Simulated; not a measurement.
# P₂ (triplet): one geometry, many settings at distance P1–P2 = 5.496 Å, part 2 of 2

Gaussian basis; the settings change from run to run. The steps go on from the part before.

### Step 7. MRCISD+Q(relaxed)(4,8)/6-31G

File in.yaml:

```yaml
crystal:
  periodic: [false, false, false]
  atoms:
    - {symbol: P, position_ang: [0.000000, 0.000000, 0.000000]}
    - {symbol: P, position_ang: [0.000000, 0.000000, 5.496000]}
basis:
  gaussian: {orbitals: 6-31G}
magnetization: {spin_polarized: false, initial_magnetization: 2}
correlation: {method: fic_mrcisd_q_relaxed, electrons: all, active_space: {window: {electrons: 4, orbitals: 8}, states: [{multiplicity: 3, weights: [1, 1, 1]}], root: 0}}
```

Launch:

```bash
> dft run in.yaml --threads 1 --pin off --events-out ev --progress --plain --max-ram 2393MiB
```

The program printed:

```text
Functional definition: HF
  name "HF"
  cite "Fock, Z. Phys. 61, 126 (1930) doi:10.1007/BF01340294"
  parent pbe
  exchange = exact_x
  correlation = 0
468 factors; integrals over basis functions are off by at most 3.2e-8 eV
mean field evaluation 1: about -18530.3455 eV, gradient 3.1e0 eV
mean field evaluation 2: about -18530.3454 eV, gradient 3.1e0 eV
mean field evaluation 4: about -18530.4567 eV, gradient 2.5e-1 eV
mean field evaluation 8: about -18530.4569 eV, gradient 1.8e-2 eV
mean field evaluation 16: about -18531.5353 eV, gradient 3.6e0 eV
mean field evaluation 32: about -18536.1795 eV, gradient 1.4e-3 eV
mean field evaluation 64: about -18536.1312 eV, gradient 2.7e-2 eV
mean field evaluation 96: about -18536.1312 eV, gradient 1.5e-2 eV
mean field evaluation 128: about -18536.1577 eV, gradient 1.1e-6 eV
mean field evaluation 160: about -18536.1738 eV, gradient 3.4e-2 eV
mean field evaluation 192: about -18536.1745 eV, gradient 2.2e-4 eV
mean field evaluation 224: about -18536.1745 eV, gradient 2.5e-6 eV
mean field evaluation 256: about -18536.1670 eV, gradient 1.8e-1 eV
mean field evaluation 288: about -18536.1747 eV, gradient 1.7e0 eV
mean field evaluation 320: about -18536.1371 eV, gradient 1.7e-1 eV
mean field evaluation 352: about -18536.1624 eV, gradient 1.6e-2 eV
mean field evaluation 384: about -18536.1634 eV, gradient 3.9e-1 eV
mean field evaluation 416: about -18536.1792 eV, gradient 2.1e-2 eV
mean field evaluation 448: about -18536.1788 eV, gradient 6.6e-2 eV
mean field evaluation 480: about -18536.1529 eV, gradient 3.7e-1 eV
mean field evaluation 512: about -18536.1575 eV, gradient 8.5e-7 eV
mean field evaluation 544: about -18536.1581 eV, gradient 1.6e-1 eV
mean field evaluation 576: about -18532.9553 eV, gradient 1.1e-1 eV
mean field evaluation 608: about -18536.1480 eV, gradient 2.2e-2 eV
mean field evaluation 640: about -18531.1570 eV, gradient 5.9e-1 eV
mean field evaluation 672: about -18536.1306 eV, gradient 1.8e-2 eV
mean field -18536.17951343 eV, -681.1920328446 hartree, gradient 1.1e-6 eV, S^2 2.000000; 37 other end points of the search recorded, 0 dependent functions left out
[... 1 line left out ...]
state -18538.78834640 eV, -681.2879056881 hartree
state -18538.78825886 eV, -681.2879024712 hartree
state -18536.93274929 eV, -681.2197137522 hartree
contracted CI cycle   1: correlation -0.00000000 eV, -0.0000000000 hartree, residual 9.69e0 eV
contracted CI cycle   2: correlation -1.22696085 eV, -0.0450899795 hartree, residual 2.95e0 eV
contracted CI cycle   3: correlation -1.31374361 eV, -0.0482791872 hartree, residual 9.10e-1 eV
contracted CI cycle   4: correlation -1.32970133 eV, -0.0488656225 hartree, residual 4.69e-1 eV
contracted CI cycle   5: correlation -1.34640980 eV, -0.0494796474 hartree, residual 7.77e-1 eV
contracted CI cycle   6: correlation -1.37833050 eV, -0.0506527116 hartree, residual 7.78e-1 eV
contracted CI cycle   7: correlation -1.38905250 eV, -0.0510467377 hartree, residual 2.06e-1 eV
contracted CI cycle   8: correlation -1.38974268 eV, -0.0510721015 hartree, residual 6.21e-2 eV
contracted CI cycle   9: correlation -1.38981576 eV, -0.0510747872 hartree, residual 1.84e-2 eV
contracted CI cycle  10: correlation -1.38982129 eV, -0.0510749904 hartree, residual 7.64e-3 eV
contracted CI cycle  11: correlation -1.38982225 eV, -0.0510750258 hartree, residual 3.61e-3 eV
contracted CI cycle  12: correlation -1.38982251 eV, -0.0510750351 hartree, residual 1.53e-3 eV
contracted CI cycle  13: correlation -1.38982256 eV, -0.0510750371 hartree, residual 9.50e-4 eV
contracted CI cycle  14: correlation -1.38982259 eV, -0.0510750382 hartree, residual 1.05e-3 eV
contracted CI cycle  15: correlation -1.38982263 eV, -0.0510750395 hartree, residual 8.10e-4 eV
contracted CI cycle  16: correlation -1.38982264 eV, -0.0510750400 hartree, residual 3.75e-4 eV
contracted CI cycle  17: correlation -1.38982264 eV, -0.0510750401 hartree, residual 1.12e-4 eV
[... 238 lines left out ...]
contracted CI cycle  20: correlation -1.43389442 eV, -0.0526946480 hartree, residual 5.69e-3 eV
contracted CI cycle  21: correlation -1.43389662 eV, -0.0526947290 hartree, residual 9.57e-3 eV
contracted CI cycle  22: correlation -1.43400076 eV, -0.0526985560 hartree, residual 2.11e-1 eV
contracted CI cycle  23: correlation -1.43387817 eV, -0.0526940507 hartree, residual 1.28e-2 eV
contracted CI cycle  24: correlation -1.43388255 eV, -0.0526942118 hartree, residual 7.29e-3 eV
contracted CI cycle  25: correlation -1.43388383 eV, -0.0526942587 hartree, residual 3.98e-3 eV
contracted CI cycle  26: correlation -1.43388446 eV, -0.0526942820 hartree, residual 3.65e-3 eV
contracted CI cycle  27: correlation -1.43388492 eV, -0.0526942990 hartree, residual 2.69e-3 eV
contracted CI cycle  28: correlation -1.43388514 eV, -0.0526943069 hartree, residual 2.07e-3 eV
contracted CI cycle  29: correlation -1.43389055 eV, -0.0526945057 hartree, residual 5.59e-2 eV
contracted CI cycle  30: correlation -1.43388459 eV, -0.0526942866 hartree, residual 2.17e-3 eV
contracted CI cycle  31: correlation -1.43388468 eV, -0.0526942900 hartree, residual 1.11e-3 eV
contracted CI cycle  32: correlation -1.43388472 eV, -0.0526942914 hartree, residual 9.30e-4 eV
contracted CI cycle  33: correlation -1.43388475 eV, -0.0526942928 hartree, residual 1.00e-3 eV
contracted CI cycle  34: correlation -1.43388478 eV, -0.0526942939 hartree, residual 6.69e-4 eV
contracted CI cycle  35: correlation -1.43388479 eV, -0.0526942942 hartree, residual 3.45e-4 eV
state -18536.67583118 eV, -681.2102721859 hartree; corrected -18538.35048210 eV, -681.2718144717 hartree
contracted CI cycle   1: correlation 0.00000000 eV, 0.0000000000 hartree, residual 9.63e0 eV
contracted CI cycle   2: correlation -1.21899214 eV, -0.0447971349 hartree, residual 2.76e0 eV
contracted CI cycle   3: correlation -1.31130980 eV, -0.0481897462 hartree, residual 1.09e0 eV
contracted CI cycle   4: correlation -1.33944481 eV, -0.0492236887 hartree, residual 7.33e-1 eV
contracted CI cycle   5: correlation -1.38293916 eV, -0.0508220766 hartree, residual 1.12e0 eV
contracted CI cycle   6: correlation -1.42653683 eV, -0.0524242617 hartree, residual 7.10e-1 eV
contracted CI cycle   7: correlation -1.43595890 eV, -0.0527705163 hartree, residual 1.93e-1 eV
contracted CI cycle   8: correlation -1.43668134 eV, -0.0527970654 hartree, residual 6.99e-2 eV
contracted CI cycle   9: correlation -1.43688806 eV, -0.0528046623 hartree, residual 6.32e-2 eV
contracted CI cycle  10: correlation -1.43731818 eV, -0.0528204687 hartree, residual 1.20e-1 eV
contracted CI cycle  11: correlation -1.43772175 eV, -0.0528352998 hartree, residual 5.31e-2 eV
contracted CI cycle  12: correlation -1.43780194 eV, -0.0528382466 hartree, residual 2.69e-2 eV
contracted CI cycle  13: correlation -1.43782107 eV, -0.0528389497 hartree, residual 1.51e-2 eV
contracted CI cycle  14: correlation -1.43783038 eV, -0.0528392918 hartree, residual 1.51e-2 eV
contracted CI cycle  15: correlation -1.43784241 eV, -0.0528397341 hartree, residual 1.61e-2 eV
contracted CI cycle  16: correlation -1.43785845 eV, -0.0528403234 hartree, residual 2.17e-2 eV
contracted CI cycle  17: correlation -1.43799076 eV, -0.0528451856 hartree, residual 1.40e-1 eV
contracted CI cycle  18: correlation -1.43780704 eV, -0.0528384340 hartree, residual 2.47e-2 eV
contracted CI cycle  19: correlation -1.43781661 eV, -0.0528387858 hartree, residual 8.13e-3 eV
contracted CI cycle  20: correlation -1.43781790 eV, -0.0528388332 hartree, residual 3.19e-3 eV
contracted CI cycle  21: correlation -1.43781847 eV, -0.0528388541 hartree, residual 4.20e-3 eV
contracted CI cycle  22: correlation -1.43782822 eV, -0.0528392124 hartree, residual 4.31e-2 eV
contracted CI cycle  23: correlation -1.43781436 eV, -0.0528387031 hartree, residual 7.59e-3 eV
contracted CI cycle  24: correlation -1.43781592 eV, -0.0528387606 hartree, residual 4.30e-3 eV
contracted CI cycle  25: correlation -1.43781638 eV, -0.0528387773 hartree, residual 2.22e-3 eV
contracted CI cycle  26: correlation -1.43781651 eV, -0.0528387821 hartree, residual 1.44e-3 eV
contracted CI cycle  27: correlation -1.43781658 eV, -0.0528387846 hartree, residual 1.01e-3 eV
contracted CI cycle  28: correlation -1.43781660 eV, -0.0528387855 hartree, residual 5.29e-4 eV
contracted CI cycle  29: correlation -1.43781661 eV, -0.0528387857 hartree, residual 3.56e-4 eV
state -18536.65640859 eV, -681.2095584188 hartree; corrected -18538.34732547 eV, -681.2716984678 hartree
state -18538.78834640 eV, -681.2879056881 hartree; corrected -18540.35709036 eV, -681.3455559655 hartree
state -18538.78825886 eV, -681.2879024712 hartree; corrected -18540.35840077 eV, -681.3456041219 hartree
state -18536.93274929 eV, -681.2197137522 hartree; corrected -18538.51110412 eV, -681.2777172221 hartree
Total energy: -18540.35709036 eV, -681.3455559655 hartree
```

Wall time 62 s (1 thread of Arm Neoverse V1, shared host); peak memory 0.32 GiB.

From the report: 390 determinants; active occupations (of the averaged states) 1.00, 1.00, 1.00, 0.66, 0.34, 0.00, 0.00, 0.00.

### Step 8. NEVPT4(SD)(6,4)/6-31G

File in.yaml:

```yaml
crystal:
  periodic: [false, false, false]
  atoms:
    - {symbol: P, position_ang: [0.000000, 0.000000, 0.000000]}
    - {symbol: P, position_ang: [0.000000, 0.000000, 5.496000]}
basis:
  gaussian: {orbitals: 6-31G}
magnetization: {spin_polarized: false, initial_magnetization: 2}
correlation: {method: fic_nevpt4_sd, electrons: valence, active_space: {window: {electrons: 6, orbitals: 4}}}
```

Same command.

The program printed:

```text
Functional definition: HF
  name "HF"
  cite "Fock, Z. Phys. 61, 126 (1930) doi:10.1007/BF01340294"
  parent pbe
  exchange = exact_x
  correlation = 0
280 factors; integrals over basis functions are off by at most 3.3e-4 eV
mean field evaluation 1: about -18530.3455 eV, gradient 3.1e0 eV
mean field evaluation 2: about -18530.3455 eV, gradient 3.1e0 eV
mean field evaluation 4: about -18530.4567 eV, gradient 2.5e-1 eV
mean field evaluation 8: about -18530.4569 eV, gradient 2.7e-2 eV
mean field evaluation 16: about -18531.6822 eV, gradient 4.6e0 eV
mean field evaluation 32: about -18536.1795 eV, gradient 1.9e-4 eV
mean field evaluation 64: about -18536.1312 eV, gradient 2.7e-4 eV
mean field evaluation 96: about -18536.1312 eV, gradient 1.2e-4 eV
mean field evaluation 128: about -18536.1584 eV, gradient 8.7e-2 eV
mean field evaluation 160: about -18536.1738 eV, gradient 3.4e-2 eV
mean field evaluation 192: about -18536.1757 eV, gradient 1.7e0 eV
mean field evaluation 224: about -18536.1745 eV, gradient 3.5e-6 eV
mean field evaluation 256: about -18536.1745 eV, gradient 2.7e-3 eV
mean field evaluation 288: about -18536.1370 eV, gradient 1.7e-1 eV
mean field evaluation 320: about -18536.1360 eV, gradient 8.4e-2 eV
mean field evaluation 352: about -18536.1767 eV, gradient 6.0e-1 eV
mean field evaluation 384: about -18536.1717 eV, gradient 5.9e-1 eV
mean field evaluation 416: about -18536.1508 eV, gradient 5.4e-2 eV
mean field evaluation 448: about -18536.1582 eV, gradient 1.6e-4 eV
mean field evaluation 480: about -18536.1597 eV, gradient 1.0e-1 eV
mean field evaluation 512: about -18536.1795 eV, gradient 1.6e-3 eV
mean field evaluation 544: about -18532.7365 eV, gradient 8.2e-2 eV
mean field evaluation 576: about -18536.1294 eV, gradient 1.3e-6 eV
mean field evaluation 608: about -18536.1287 eV, gradient 1.8e-2 eV
mean field -18536.17950361 eV, -681.1920324839 hartree, gradient 1.2e-6 eV, S^2 2.000000; 37 other end points of the search recorded, 0 dependent functions left out
reference -18536.14796679 eV, -681.1908735272 hartree; 16, 14 occupied and 10, 12 virtual orbitals, 280 factors
state -18536.17957129 eV, -681.1920349710 hartree
state -18536.17957129 eV, -681.1920349710 hartree; corrected -18537.75932350 eV, -681.2500897941 hartree
state -18534.15825098 eV, -681.1177528199 hartree
state -18534.15825098 eV, -681.1177528199 hartree; corrected -18540.07801488 eV, -681.3353001306 hartree
state -18536.17957129 eV, -681.1920349710 hartree; corrected -18537.75932350 eV, -681.2500897941 hartree
WARN: 2 active orbitals are nearly empty or full. The corrections depend on them more than the energy does, and are more stable in an active space without them
Total energy: -18537.75932350 eV, -681.2500897941 hartree
```

Wall time 11 s (1 thread of Arm Neoverse V1, shared host).

From the report: 8 determinants; active occupations 2.00, 2.00, 1.00, 1.00. The report marks this result as in doubt.

### Step 9. The runs in one table

Where basis and cores are those of an earlier FCI/6-31G run (-18542.1062 eV), and the state is the same kind, the miss against it is given. † marks a result that the program doubts.

```
                                                   level         correlated  functions  energy (eV)  from FCI (meV)  time
                                  NEVPT4(SD)(10,8)/6-31G  outside noble gas         26  -18542.0619            44.3   6 s
                                            CISD/cc-pVTZ  outside noble gas         68  -18543.7819                  17 s
                                       NEVPT2(4,7)/6-31G  outside noble gas         26  -18539.5930          2513.2  16 s
                                   MRCISD+Q(2,5)/6-31G †  outside noble gas         26  -18538.1473          3958.9  13 s
                                 NEVPT2(2,4)/6-31++G** †  outside noble gas         46  -18540.7652                  28 s
MRCISD+Q(relaxed)(4,8)/6-31G (lowest root of an average)                all         26  -18540.3571                  62 s
                                 NEVPT4(SD)(6,4)/6-31G †            valence         26  -18537.7593                  11 s
```

### Step 10. Summary of results

This closing draws on all 2 parts.

| quantity | value |
| --- | --- |
| runs | 7 |
| quickest | NEVPT4(SD)(10,8)/6-31G, 6 s |
| slowest | MRCISD+Q(relaxed)(4,8)/6-31G (lowest root of an average), 62 s |

In words: Total energies in different bases, with other cores or another treatment of relativity can't be set against each other. MRCISD+Q(relaxed)(4,8)/6-31G (lowest root of an average) took 10 times as long as NEVPT4(SD)(10,8)/6-31G; the jobs differ in more than the method. Among the correlated runs with a miss given, it spans +44 to +3959 meV.
